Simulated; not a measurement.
# BNH2 (triplet): PBE, r2SCAN, PBE0, B3LYP, CAM-B3LYP, wB97X-V over vertical spin and charge gaps and displaced geometries, cc-pVDZ

Aim: run BNH2 (triplet) with these functionals over vertical spin and charge gaps and displaced geometries, and hold them against the top wave-function level at the same points.

The runs use an electronic-structure code, Gaussian basis; cc-pVDZ, all electrons in the functionals.

To be run: PBE, r2SCAN, PBE0, B3LYP, CAM-B3LYP, wB97X-V, at charge 0, triplet; charge 0, singlet; charge 0, quintet; charge 1, doublet; charge 1, quartet; displaced geometry v1; displaced geometry v2 (not every functional at every point).

24 further runs of the same task are left out: 3 for a known fault of the program, 11 that didn't finish, 10 set aside as unsound or not needed. Runs told in other sessions of the task aren't counted.

### 1 The system

The geometry is a PBE0/def2-TZVP stationary point (not a proven minimum).

4 atoms, charge 0, spin multiplicity 3.

Atoms are counted from 1 here; the program's logs count them from 0.

Bond lengths: B1–N2 1.367 Å, N2–H3 1.012 Å, N2–H4 1.012 Å. Angles: B1–N2–H3 123.8°, B1–N2–H4 123.8°, H3–N2–H4 112.4°.

No dispersion term is added; wB97X-V holds VV10 nonlocal correlation. B3LYP takes the VWN-RPA correlation.

The geometry shown and the zero of energy belong to the point charge 0, triplet. The yardstick, UCCSDT(Q), and other wave-function levels (R restricted, U unrestricted, valence and pair active spaces) come from earlier runs.

### 2 PBE, charge 0, triplet

Contents of in.yaml:

```yaml
crystal:
  periodic: [false, false, false]
  atoms:
    - {symbol: B, position_ang: [0.000000, 0.000000, 0.858848]}
    - {symbol: N, position_ang: [0.000000, 0.000000, -0.508608]}
    - {symbol: H, position_ang: [0.000000, -0.840950, -1.072031]}
    - {symbol: H, position_ang: [0.000000, 0.840950, -1.072031]}
basis:
  gaussian: {orbitals: cc-pVDZ}
magnetization: {spin_polarized: true, initial_magnetization: 2}
hamiltonian: {xc: {name: PBE}}
output: {orbitals: {seedname: orbitals}}
```

Command:

```console
$ dft run in.yaml --threads 1 --pin off --events-out ev --progress --plain --max-ram 2393MiB
```

Standard output (excerpt; [...] marks lines left out):

```text
Functional definition: PBE
  name "PBE"
  cite "Perdew, Burke & Ernzerhof, Phys. Rev. Lett. 77, 3865 (1996) doi:10.1103/PhysRevLett.77.3865"
  parent pbe
[...]
468 factors; their error is unknown
[...]
mean field -2192.22259580 eV, -80.5626944539 hartree, gradient 5.3e-5 eV, S^2 2.011162; 0 other end points of the search recorded, 0 dependent functions left out
reference -2192.22262441 eV, -80.5626955050 hartree; 8, 6 occupied and 30, 32 virtual orbitals, 468 factors
Total energy: -2192.22262441 eV, -80.5626955050 hartree
```

Wall time 0.72 s (1 thread of Arm Neoverse V1, shared host).

From the report: ⟨S²⟩ of the determinant 2.011 (pure triplet: 2.00).

### 3 PBE, charge 0, singlet

in.yaml, as its differences from that of step 2:

```diff
@@ -9,3 +9,3 @@
   gaussian: {orbitals: cc-pVDZ}
-magnetization: {spin_polarized: true, initial_magnetization: 2}
+magnetization: {spin_polarized: true, initial_magnetization: 0}
 hamiltonian: {xc: {name: PBE}}
```

Same command.

Standard output (excerpt; [...] marks lines left out):

```text
Functional definition: PBE
  name "PBE"
  cite "Perdew, Burke & Ernzerhof, Phys. Rev. Lett. 77, 3865 (1996) doi:10.1103/PhysRevLett.77.3865"
  parent pbe
[...]
468 factors; their error is unknown
[...]
mean field -2193.89785632 eV, -80.6242591424 hartree, gradient 1.6e-5 eV, S^2 0.000000; 1 other end points of the search recorded, 0 dependent functions left out
reference -2193.89788177 eV, -80.6242600777 hartree; 7, 7 occupied and 31, 31 virtual orbitals, 468 factors
Total energy: -2193.89788177 eV, -80.6242600777 hartree
```

Run time: 1 s. Hardware: 1 thread of Arm Neoverse V1, shared host.

From the report: ⟨S²⟩ of the determinant 0.000 (pure singlet: 0.00).

From charge 0, triplet: -1.675 eV.

### 4 PBE, charge 0, quintet

in.yaml, as its differences from that of step 3:

```diff
@@ -9,3 +9,3 @@
   gaussian: {orbitals: cc-pVDZ}
-magnetization: {spin_polarized: true, initial_magnetization: 0}
+magnetization: {spin_polarized: true, initial_magnetization: 4}
 hamiltonian: {xc: {name: PBE}}
```

Launched as before.

Standard output (excerpt; [...] marks lines left out):

```text
Functional definition: PBE
  name "PBE"
  cite "Perdew, Burke & Ernzerhof, Phys. Rev. Lett. 77, 3865 (1996) doi:10.1103/PhysRevLett.77.3865"
  parent pbe
[...]
468 factors; their error is unknown
[...]
mean field -2186.13594128 eV, -80.3390140258 hartree, gradient 3.2e-5 eV, S^2 6.001909; 3 other end points of the search recorded, 0 dependent functions left out
reference -2186.13597084 eV, -80.3390151123 hartree; 9, 5 occupied and 29, 33 virtual orbitals, 468 factors
Total energy: -2186.13597084 eV, -80.3390151123 hartree
```

It took 1.2 s on 1 thread of Arm Neoverse V1, shared host.

From the report: ⟨S²⟩ of the determinant 6.002 (pure quintet: 6.00).

From charge 0, triplet: +6.087 eV.

### 5 PBE, charge 1, doublet

in.yaml, as its differences from that of step 4:

```diff
@@ -9,3 +9,4 @@
   gaussian: {orbitals: cc-pVDZ}
-magnetization: {spin_polarized: true, initial_magnetization: 4}
+total_charge: 1
+magnetization: {spin_polarized: true, initial_magnetization: 1}
 hamiltonian: {xc: {name: PBE}}
```

The command is unchanged.

Standard output (excerpt; [...] marks lines left out):

```text
Functional definition: PBE
  name "PBE"
  cite "Perdew, Burke & Ernzerhof, Phys. Rev. Lett. 77, 3865 (1996) doi:10.1103/PhysRevLett.77.3865"
  parent pbe
[...]
468 factors; their error is unknown
[...]
mean field -2185.19104891 eV, -80.3042898719 hartree, gradient 3.6e-5 eV, S^2 0.759023; 0 other end points of the search recorded, 0 dependent functions left out
reference -2185.19107563 eV, -80.3042908535 hartree; 7, 6 occupied and 31, 32 virtual orbitals, 468 factors
Total energy: -2185.19107563 eV, -80.3042908535 hartree
```

It took 0.66 s on 1 thread of Arm Neoverse V1, shared host.

From the report: ⟨S²⟩ of the determinant 0.759 (pure doublet: 0.75).

From charge 0, triplet: +7.032 eV.

### 6 PBE, charge 1, quartet

in.yaml, as its differences from that of step 5:

```diff
@@ -10,3 +10,3 @@
 total_charge: 1
-magnetization: {spin_polarized: true, initial_magnetization: 1}
+magnetization: {spin_polarized: true, initial_magnetization: 3}
 hamiltonian: {xc: {name: PBE}}
```

Launched as before.

Standard output (excerpt; [...] marks lines left out):

```text
Functional definition: PBE
  name "PBE"
  cite "Perdew, Burke & Ernzerhof, Phys. Rev. Lett. 77, 3865 (1996) doi:10.1103/PhysRevLett.77.3865"
  parent pbe
[...]
468 factors; their error is unknown
[...]
mean field -2180.54261205 eV, -80.1334629681 hartree, gradient 8.2e-6 eV, S^2 3.751413; 1 other end points of the search recorded, 0 dependent functions left out
reference -2180.54264112 eV, -80.1334640365 hartree; 8, 5 occupied and 30, 33 virtual orbitals, 468 factors
Total energy: -2180.54264112 eV, -80.1334640365 hartree
```

It took 0.66 s on 1 thread of Arm Neoverse V1, shared host.

From the report: ⟨S²⟩ of the determinant 3.751 (pure quartet: 3.75).

From charge 0, triplet: +11.680 eV.

### 7 PBE, displaced geometry v1

Contents of in.yaml:

```yaml
crystal:
  periodic: [false, false, false]
  atoms:
    - {symbol: B, position_ang: [0.000755, 0.007543, 0.867589]}
    - {symbol: N, position_ang: [-0.000078, -0.008600, -0.511020]}
    - {symbol: H, position_ang: [0.047886, -0.790240, -1.117056]}
    - {symbol: H, position_ang: [-0.054891, 0.828846, -1.087253]}
basis:
  gaussian: {orbitals: cc-pVDZ}
magnetization: {spin_polarized: true, initial_magnetization: 2}
hamiltonian: {xc: {name: PBE}}
output: {orbitals: {seedname: orbitals}}
```

Same command.

Standard output (excerpt; [...] marks lines left out):

```text
Functional definition: PBE
  name "PBE"
  cite "Perdew, Burke & Ernzerhof, Phys. Rev. Lett. 77, 3865 (1996) doi:10.1103/PhysRevLett.77.3865"
  parent pbe
[...]
468 factors; their error is unknown
[...]
mean field -2192.18491438 eV, -80.5613096873 hartree, gradient 2.6e-6 eV, S^2 2.011583; 0 other end points of the search recorded, 0 dependent functions left out
reference -2192.18494306 eV, -80.5613107413 hartree; 8, 6 occupied and 30, 32 virtual orbitals, 468 factors
Total energy: -2192.18494306 eV, -80.5613107413 hartree
```

Run time: 0.78 s. Hardware: 1 thread of Arm Neoverse V1, shared host.

From the report: ⟨S²⟩ of the determinant 2.012 (pure triplet: 2.00).

From charge 0, triplet: +0.038 eV.

### 8 PBE, displaced geometry v2

Contents of in.yaml:

```yaml
crystal:
  periodic: [false, false, false]
  atoms:
    - {symbol: B, position_ang: [0.089570, -0.000488, 0.851856]}
    - {symbol: N, position_ang: [-0.075304, 0.007886, -0.504007]}
    - {symbol: H, position_ang: [0.001316, -0.865488, -1.075610]}
    - {symbol: H, position_ang: [0.084425, 0.761142, -1.057396]}
basis:
  gaussian: {orbitals: cc-pVDZ}
magnetization: {spin_polarized: true, initial_magnetization: 2}
hamiltonian: {xc: {name: PBE}}
output: {orbitals: {seedname: orbitals}}
```

Launched as before.

Standard output (excerpt; [...] marks lines left out):

```text
Functional definition: PBE
  name "PBE"
  cite "Perdew, Burke & Ernzerhof, Phys. Rev. Lett. 77, 3865 (1996) doi:10.1103/PhysRevLett.77.3865"
  parent pbe
[...]
468 factors; their error is unknown
[...]
mean field -2192.02821781 eV, -80.5555511944 hartree, gradient 8.4e-5 eV, S^2 2.010686; 0 other end points of the search recorded, 0 dependent functions left out
reference -2192.02824622 eV, -80.5555522384 hartree; 8, 6 occupied and 30, 32 virtual orbitals, 468 factors
Total energy: -2192.02824622 eV, -80.5555522384 hartree
```

Run time: 0.69 s. Hardware: 1 thread of Arm Neoverse V1, shared host.

From the report: ⟨S²⟩ of the determinant 2.011 (pure triplet: 2.00).

From charge 0, triplet: +0.194 eV.

### 9 r2SCAN, charge 0, triplet

Contents of in.yaml:

```yaml
crystal:
  periodic: [false, false, false]
  atoms:
    - {symbol: B, position_ang: [0.000000, 0.000000, 0.858848]}
    - {symbol: N, position_ang: [0.000000, 0.000000, -0.508608]}
    - {symbol: H, position_ang: [0.000000, -0.840950, -1.072031]}
    - {symbol: H, position_ang: [0.000000, 0.840950, -1.072031]}
basis:
  gaussian: {orbitals: cc-pVDZ}
magnetization: {spin_polarized: true, initial_magnetization: 2}
hamiltonian: {xc: {name: r2SCAN}}
output: {forces: true}
```

The command is unchanged.

Standard output:

```text
Functional definition: r2SCAN
  name "r2SCAN"
  cite "Furness, Kaplan, Ning, Perdew & Sun, J. Phys. Chem. Lett. 11, 8208 (2020) doi:10.1021/acs.jpclett.0c02405"
  cite "Furness, Kaplan, Ning, Perdew & Sun, J. Phys. Chem. Lett. 11, 9248 (2020) doi:10.1021/acs.jpclett.0c03077"
  parent r2scan
  parameter k0 = 0.174
  parameter k1 = 0.065
  parameter a1 = 4.9479
  exchange = r2scan_x(k0 = k0, k1 = k1, a1 = a1)
  correlation = r2scan_c
468 factors; their error is unknown
mean field evaluation 1: about -2188.7248 eV, gradient 3.7e1 eV
mean field evaluation 2: about -2173.4474 eV, gradient 6.4e1 eV
mean field evaluation 4: about -2194.1091 eV, gradient 2.3e0 eV
mean field evaluation 8: about -2194.1399 eV, gradient 5.4e-2 eV
mean field evaluation 16: about -2194.1193 eV, gradient 1.1e-5 eV
mean field -2194.11931232 eV, -80.6323975003 hartree, gradient 1.1e-5 eV, S^2 2.013605; 0 other end points of the search recorded, 0 dependent functions left out
the calculation of the forces begins
reference -2194.11932149 eV, -80.6323978371 hartree; 8, 6 occupied and 30, 32 virtual orbitals, 468 factors
Total energy: -2194.11932149 eV, -80.6323978371 hartree
Atom 0 at     0.000000     0.000000     0.858848 Å, force     0.000000     0.000000     0.393620 eV/Å
Atom 1 at     0.000000     0.000000    -0.508608 Å, force    -0.000000     0.000000     0.124980 eV/Å
Atom 2 at     0.000000    -0.840950    -1.072031 Å, force     0.000000    -0.299148    -0.259300 eV/Å
Atom 3 at     0.000000     0.840950    -1.072031 Å, force     0.000000     0.299148    -0.259300 eV/Å
Dipole moment:    -0.000000     0.000000    -0.442671 e Å
```

Run time: 1.7 s. Hardware: 1 thread of Arm Neoverse V1, shared host.

From the report: ⟨S²⟩ of the determinant 2.014 (pure triplet: 2.00).

### 10 r2SCAN, charge 0, singlet

in.yaml, as its differences from that of step 9:

```diff
@@ -9,4 +9,3 @@
   gaussian: {orbitals: cc-pVDZ}
-magnetization: {spin_polarized: true, initial_magnetization: 2}
+magnetization: {spin_polarized: true, initial_magnetization: 0}
 hamiltonian: {xc: {name: r2SCAN}}
-output: {forces: true}
```

The command is unchanged.

Standard output (excerpt; [...] marks lines left out):

```text
Functional definition: r2SCAN
  name "r2SCAN"
  cite "Furness, Kaplan, Ning, Perdew & Sun, J. Phys. Chem. Lett. 11, 8208 (2020) doi:10.1021/acs.jpclett.0c02405"
  cite "Furness, Kaplan, Ning, Perdew & Sun, J. Phys. Chem. Lett. 11, 9248 (2020) doi:10.1021/acs.jpclett.0c03077"
  parent r2scan
[...]
468 factors; their error is unknown
[...]
mean field -2195.57666271 eV, -80.6859541393 hartree, gradient 2.0e-5 eV, S^2 0.113159; 4 other end points of the search recorded, 0 dependent functions left out
reference -2195.57667089 eV, -80.6859544401 hartree; 7, 7 occupied and 31, 31 virtual orbitals, 468 factors
Total energy: -2195.57667089 eV, -80.6859544401 hartree
```

Wall time 4.7 s (1 thread of Arm Neoverse V1, shared host).

From the report: ⟨S²⟩ of the determinant 0.113 (pure singlet: 0.00).

From charge 0, triplet: -1.457 eV.

### 11 r2SCAN, charge 0, quintet

in.yaml, as its differences from that of step 10:

```diff
@@ -9,3 +9,4 @@
   gaussian: {orbitals: cc-pVDZ}
-magnetization: {spin_polarized: true, initial_magnetization: 0}
+magnetization: {spin_polarized: true, initial_magnetization: 4}
 hamiltonian: {xc: {name: r2SCAN}}
+output: {forces: true}
```

Launched as before.

Standard output:

```text
Functional definition: r2SCAN
  name "r2SCAN"
  cite "Furness, Kaplan, Ning, Perdew & Sun, J. Phys. Chem. Lett. 11, 8208 (2020) doi:10.1021/acs.jpclett.0c02405"
  cite "Furness, Kaplan, Ning, Perdew & Sun, J. Phys. Chem. Lett. 11, 9248 (2020) doi:10.1021/acs.jpclett.0c03077"
  parent r2scan
  parameter k0 = 0.174
  parameter k1 = 0.065
  parameter a1 = 4.9479
  exchange = r2scan_x(k0 = k0, k1 = k1, a1 = a1)
  correlation = r2scan_c
468 factors; their error is unknown
mean field evaluation 1: about -2186.1016 eV, gradient 2.1e1 eV
mean field evaluation 2: about -2185.9514 eV, gradient 2.2e1 eV
mean field evaluation 4: about -2188.3020 eV, gradient 7.4e-1 eV
mean field evaluation 8: about -2188.2862 eV, gradient 3.7e-3 eV
mean field -2188.28616984 eV, -80.4180334678 hartree, gradient 1.4e-5 eV, S^2 6.003655; 0 other end points of the search recorded, 0 dependent functions left out
the calculation of the forces begins
reference -2188.28617878 eV, -80.4180337964 hartree; 9, 5 occupied and 29, 33 virtual orbitals, 468 factors
Total energy: -2188.28617878 eV, -80.4180337964 hartree
Atom 0 at     0.000000     0.000000     0.858848 Å, force     0.000000     0.000000     8.782259 eV/Å
Atom 1 at     0.000000     0.000000    -0.508608 Å, force    -0.000000     0.000000    -7.038044 eV/Å
Atom 2 at     0.000000    -0.840950    -1.072031 Å, force     0.000000    -0.727413    -0.872107 eV/Å
Atom 3 at     0.000000     0.840950    -1.072031 Å, force     0.000000     0.727413    -0.872107 eV/Å
Dipole moment:    -0.000000     0.000000    -1.154763 e Å
```

Run time: 1.7 s. Hardware: 1 thread of Arm Neoverse V1, shared host.

From the report: ⟨S²⟩ of the determinant 6.004 (pure quintet: 6.00).

From charge 0, triplet: +5.833 eV.

### 12 r2SCAN, charge 1, doublet

in.yaml, as its differences from that of step 11:

```diff
@@ -9,4 +9,4 @@
   gaussian: {orbitals: cc-pVDZ}
-magnetization: {spin_polarized: true, initial_magnetization: 4}
+total_charge: 1
+magnetization: {spin_polarized: true, initial_magnetization: 1}
 hamiltonian: {xc: {name: r2SCAN}}
-output: {forces: true}
```

Launched as before.

Standard output (excerpt; [...] marks lines left out):

```text
Functional definition: r2SCAN
  name "r2SCAN"
  cite "Furness, Kaplan, Ning, Perdew & Sun, J. Phys. Chem. Lett. 11, 8208 (2020) doi:10.1021/acs.jpclett.0c02405"
  cite "Furness, Kaplan, Ning, Perdew & Sun, J. Phys. Chem. Lett. 11, 9248 (2020) doi:10.1021/acs.jpclett.0c03077"
  parent r2scan
[...]
468 factors; their error is unknown
[...]
mean field -2186.98526446 eV, -80.3702260770 hartree, gradient 8.4e-5 eV, S^2 0.765381; 0 other end points of the search recorded, 0 dependent functions left out
reference -2186.98527327 eV, -80.3702264007 hartree; 7, 6 occupied and 31, 32 virtual orbitals, 468 factors
Total energy: -2186.98527327 eV, -80.3702264007 hartree
```

It took 1.5 s on 1 thread of Arm Neoverse V1, shared host.

From the report: ⟨S²⟩ of the determinant 0.765 (pure doublet: 0.75).

From charge 0, triplet: +7.134 eV.

### 13 r2SCAN, charge 1, quartet

in.yaml, as its differences from that of step 12:

```diff
@@ -10,3 +10,3 @@
 total_charge: 1
-magnetization: {spin_polarized: true, initial_magnetization: 1}
+magnetization: {spin_polarized: true, initial_magnetization: 3}
 hamiltonian: {xc: {name: r2SCAN}}
```

The command is unchanged.

Standard output (excerpt; [...] marks lines left out):

```text
Functional definition: r2SCAN
  name "r2SCAN"
  cite "Furness, Kaplan, Ning, Perdew & Sun, J. Phys. Chem. Lett. 11, 8208 (2020) doi:10.1021/acs.jpclett.0c02405"
  cite "Furness, Kaplan, Ning, Perdew & Sun, J. Phys. Chem. Lett. 11, 9248 (2020) doi:10.1021/acs.jpclett.0c03077"
  parent r2scan
[...]
468 factors; their error is unknown
[...]
mean field -2182.62918694 eV, -80.2101431808 hartree, gradient 7.0e-6 eV, S^2 3.752773; 1 other end points of the search recorded, 0 dependent functions left out
reference -2182.62919642 eV, -80.2101435293 hartree; 8, 5 occupied and 30, 33 virtual orbitals, 468 factors
Total energy: -2182.62919642 eV, -80.2101435293 hartree
```

Wall time 1.5 s (1 thread of Arm Neoverse V1, shared host).

From the report: ⟨S²⟩ of the determinant 3.753 (pure quartet: 3.75).

From charge 0, triplet: +11.490 eV.

### 14 r2SCAN, displaced geometry v1

Contents of in.yaml:

```yaml
crystal:
  periodic: [false, false, false]
  atoms:
    - {symbol: B, position_ang: [0.000755, 0.007543, 0.867589]}
    - {symbol: N, position_ang: [-0.000078, -0.008600, -0.511020]}
    - {symbol: H, position_ang: [0.047886, -0.790240, -1.117056]}
    - {symbol: H, position_ang: [-0.054891, 0.828846, -1.087253]}
basis:
  gaussian: {orbitals: cc-pVDZ}
magnetization: {spin_polarized: true, initial_magnetization: 2}
hamiltonian: {xc: {name: r2SCAN}}
output: {forces: true}
```

The command is unchanged.

Standard output:

```text
Functional definition: r2SCAN
  name "r2SCAN"
  cite "Furness, Kaplan, Ning, Perdew & Sun, J. Phys. Chem. Lett. 11, 8208 (2020) doi:10.1021/acs.jpclett.0c02405"
  cite "Furness, Kaplan, Ning, Perdew & Sun, J. Phys. Chem. Lett. 11, 9248 (2020) doi:10.1021/acs.jpclett.0c03077"
  parent r2scan
  parameter k0 = 0.174
  parameter k1 = 0.065
  parameter a1 = 4.9479
  exchange = r2scan_x(k0 = k0, k1 = k1, a1 = a1)
  correlation = r2scan_c
468 factors; their error is unknown
mean field evaluation 1: about -2188.6336 eV, gradient 3.7e1 eV
mean field evaluation 2: about -2172.6519 eV, gradient 6.5e1 eV
mean field evaluation 4: about -2194.0719 eV, gradient 2.4e0 eV
mean field evaluation 8: about -2194.1059 eV, gradient 5.6e-2 eV
mean field evaluation 16: about -2194.0852 eV, gradient 3.4e-5 eV
mean field -2194.08523373 eV, -80.6311451352 hartree, gradient 3.4e-5 eV, S^2 2.014117; 0 other end points of the search recorded, 0 dependent functions left out
the calculation of the forces begins
reference -2194.08524286 eV, -80.6311454708 hartree; 8, 6 occupied and 30, 32 virtual orbitals, 468 factors
Total energy: -2194.08524286 eV, -80.6311454708 hartree
Atom 0 at     0.000755     0.007543     0.867589 Å, force     0.009763    -0.148795    -0.236212 eV/Å
Atom 1 at    -0.000078    -0.008600    -0.511020 Å, force    -0.080120     1.253845     0.708803 eV/Å
Atom 2 at     0.047886    -0.790240    -1.117056 Å, force     0.091448    -1.453946    -0.540150 eV/Å
Atom 3 at    -0.054891     0.828846    -1.087253 Å, force    -0.021091     0.348896     0.067560 eV/Å
Dipole moment:    -0.001553     0.007688    -0.441688 e Å
```

It took 1.7 s on 1 thread of Arm Neoverse V1, shared host.

From the report: ⟨S²⟩ of the determinant 2.014 (pure triplet: 2.00).

From charge 0, triplet: +0.034 eV.

### 15 r2SCAN, displaced geometry v2

Contents of in.yaml:

```yaml
crystal:
  periodic: [false, false, false]
  atoms:
    - {symbol: B, position_ang: [0.089570, -0.000488, 0.851856]}
    - {symbol: N, position_ang: [-0.075304, 0.007886, -0.504007]}
    - {symbol: H, position_ang: [0.001316, -0.865488, -1.075610]}
    - {symbol: H, position_ang: [0.084425, 0.761142, -1.057396]}
basis:
  gaussian: {orbitals: cc-pVDZ}
magnetization: {spin_polarized: true, initial_magnetization: 2}
hamiltonian: {xc: {name: r2SCAN}}
```

Same command.

Standard output (excerpt; [...] marks lines left out):

```text
Functional definition: r2SCAN
  name "r2SCAN"
  cite "Furness, Kaplan, Ning, Perdew & Sun, J. Phys. Chem. Lett. 11, 8208 (2020) doi:10.1021/acs.jpclett.0c02405"
  cite "Furness, Kaplan, Ning, Perdew & Sun, J. Phys. Chem. Lett. 11, 9248 (2020) doi:10.1021/acs.jpclett.0c03077"
  parent r2scan
[...]
468 factors; their error is unknown
[...]
mean field -2193.93455639 eV, -80.6256078452 hartree, gradient 3.8e-5 eV, S^2 2.012880; 0 other end points of the search recorded, 0 dependent functions left out
reference -2193.93456541 eV, -80.6256081767 hartree; 8, 6 occupied and 30, 32 virtual orbitals, 468 factors
Total energy: -2193.93456541 eV, -80.6256081767 hartree
```

Wall time 1.6 s (1 thread of Arm Neoverse V1, shared host).

From the report: ⟨S²⟩ of the determinant 2.013 (pure triplet: 2.00).

From charge 0, triplet: +0.185 eV.

(Part 1 of 3 ends here.)
